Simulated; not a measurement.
Ga₂O₃, first-principles data

Ga₂O₃:
```xyz
10
Lattice="6.1394 1.5237 0.0000 -6.1394 1.5237 0.0000 -1.3769 0.0000 5.6442" Properties=species:S:1:pos:R:3 pbc="T T T"
Ga    -2.8932     1.5237     3.8693
Ga     1.5163     1.5237     1.7748
Ga     4.7469     1.5237     1.1554
Ga    -6.1238     1.5237     4.4887
O     -0.9785     1.5237     4.1996
O     -0.3984     1.5237     1.4446
O      3.4104     1.5237     2.4679
O     -4.7873     1.5237     3.1763
O     -4.2610     1.5237     0.6178
O      2.8841     1.5237     5.0264
```

Space group C2/m (No. 12); conventional cell a = 12.2788 Å, b = 3.0474 Å, c = 5.8097 Å, α = 90.00°, β = 103.71°, γ = 90.00°.

Method: DFT-PBEsol with PAW potentials. Geometry: relaxed at this level of theory. Other levels are named where they apply.

**Cell and energy**

```yaml
volume_per_atom: 10.56 Å³
density: 5.90 g/cm³
Formation energy from the elements (no fitted shifts): -1.89 eV/atom
```

**Electronic structure**

```yaml
band_gap: 2.22 eV (smallest direct gap 2.25 eV)
valence_band_maximum: on the M2–D line, 20 % of the way from M2 (k = 0.448, 0.453, -0.500 in fractions of the reciprocal vectors)
conduction_band_minimum: at Γ
electron_effective_mass: 0.22, 0.23, 0.24 mₑ (principal values)
Electron effective mass with spin–orbit coupling: 0.22, 0.23, 0.24 mₑ (principal values)
hole_effective_mass: 3.1, 3.4, 4.4 mₑ (principal values)
Hole effective mass with spin–orbit coupling: 3.1, 3.4, 4.4 mₑ (principal values)
HSE06 gap on the PBEsol cell: 4.13 eV
Gap with spin–orbit coupling: 2.22 eV
```

**Mechanics**

```yaml
Bulk modulus (Birch–Murnaghan fit): 162 GPa
Pressure derivative B′: 2.2
Elastic constants (relaxed ions, GPa): C11 = 223, C22 = 332, C33 = 327, C12 = 117, C13 = 130, C23 = 79.9, C44 = 51.8, C55 = 65.9, C66 = 91.7, C15 = -17.4, C25 = 11.6, C35 = 7.6, C46 = 18.4
mechanical_stability: stable (all eigenvalues of C positive)
hill_bulk_and_shear_moduli: 169 and 72.9 GPa
Young's modulus: 191 GPa
Poisson's ratio: 0.31
debye_temperature_from_the_elastic_constants: 534 K
```

**Dielectric response**

```yaml
Electronic dielectric constant ε∞ (DFPT): 4.10 (xx), 4.20 (yy), 4.21 (zz)
Static dielectric constant ε0 (ions relaxed, cell fixed): 11.1 (xx), 10.9 (yy), 13.6 (zz)
Born charges (a third of the trace): Ga +2.90 to +3.27, O -2.17 to -1.98 e
```

**Phonons**

```yaml
Highest zone-centre frequency (without LO–TO term): 733 cm⁻¹
zone_centre_stability: no imaginary mode at Γ
```

Measured values beside these (the calculation is for a static lattice, so differences also hold thermal and zero-point effects unless the basis says static lattice):

| quantity | measured | PBEsol | basis and source |
|---|---|---|---|
| gap (eV) | 4.85 | 2.22 (2.22 with spin–orbit coupling); HSE06 4.13 | ARPES, indirect, as cited; room temperature; as given in Kelsey A. Mengle, Guangsha Shi, Dylan Bayerl et al., Applied Physics Letters (2016), arXiv:1902.02681 |

Symmetry was held in the PBEsol relaxation. The references are the lowest solids computed at this level, not always the standard phases (solids in place of the gases). Scalar-relativistic: spin–orbit coupling is off unless named, which matters more the heavier the elements.

Potentials: the earlier of the program's two PAW sets. The files were generated under PBE; for other functionals the program regenerates the frozen cores, and for LDA and PBEsol the local potential too.
